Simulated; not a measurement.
**SiC: computed property card**

SiC:
```
CELL_PARAMETERS angstrom
      3.07810     0.00000     0.00000
     -1.53905     2.66571     0.00000
      0.00000     0.00000    10.07620
ATOMIC_POSITIONS crystal
  Si 0.66667 0.33333 0.93783
  Si 0.33333 0.66667 0.43783
  Si 0.00000 0.00000 0.68791
  Si 0.00000 0.00000 0.18791
  C  0.66667 0.33333 0.74980
  C  0.33333 0.66667 0.24980
  C  0.00000 0.00000 0.50045
  C  0.00000 0.00000 0.00045
```

Space group P6_3mc (No. 186), 4H polytype; conventional cell a = b = 3.078 Å, c = 10.076 Å, α = β = 90.00°, γ = 120.00°.

Method: PBEsol (plane waves, PAW). Structure relaxed to zero pressure with the same functional. Other levels are named where they apply.

**Cell and energy**

```yaml
volume_per_atom: 10.33 Å³
density: 3.22 g/cm³
Formation energy from the elements (no fitted shifts): -0.26 eV/atom
```

**Electronic structure**

```yaml
band_gap: 2.12 eV (indirect)
valence_band_maximum: at Γ
conduction_band_minimum: at M (3 equivalent valleys)
smallest_direct_gap_on_the_standard_path: 3.25 eV
electron_effective_mass: 0.28, 0.31, 0.56 mₑ (principal values)
Hole effective mass, band 1 of 2 at the edge: 3.6 along x, 1.6 along z (mₑ)
Hole effective mass, band 2 of 2 at the edge: 0.31 along x, 1.6 along z (mₑ)
HSE06 gap on the PBEsol cell: 3.14 eV
```

**Mechanics**

```yaml
Bulk modulus (Birch–Murnaghan fit): 222 GPa
Pressure derivative B′: 3.9
Elastic constants (relaxed ions, GPa): C11 = 497, C12 = 114, C13 = 58.7, C33 = 545, C44 = 157
mechanical_stability: stable (all eigenvalues of C positive)
hill_bulk_and_shear_moduli: 223 and 186 GPa
Young's modulus: 436 GPa
Poisson's ratio: 0.17
debye_temperature_from_the_elastic_constants: 1140 K
Piezoelectric stress constants (proper, relaxed ions, C/m²): e15 = e24 = 0.05, e31 = e32 = 0.11, e33 = -0.26
```

**Dielectric response**

```yaml
Electronic dielectric constant ε∞ (DFPT): 7.09 (xx = yy), 7.40 (zz)
Born charges (a third of the trace): Si +2.68 to +2.78, C -2.73 e
Largest static χ(2) component: 23 pm/V
```

Measured values beside these (the calculation is for a static lattice, so differences also hold thermal and zero-point effects unless the basis says static lattice):

| quantity | measured | PBEsol | basis and source |
|---|---|---|---|
| gap (eV) | 3.26 | 2.12; HSE06 3.14 | temperature not stated; as given in Daiki Deguchi, Kazunori Sato, Hiori Kino et al., Japanese Journal of Applied Physics (2016), arXiv:1512.06930 |

Symmetry was held in the PBEsol relaxation. Signs of piezoelectric constants follow the polarity of the cell as given. The references are the lowest solids computed at this level, not always the standard phases.

Potentials: the earlier of the program's two PAW sets. The files were generated under PBE; for other functionals the program regenerates the frozen cores, and for LDA and PBEsol the local potential too.
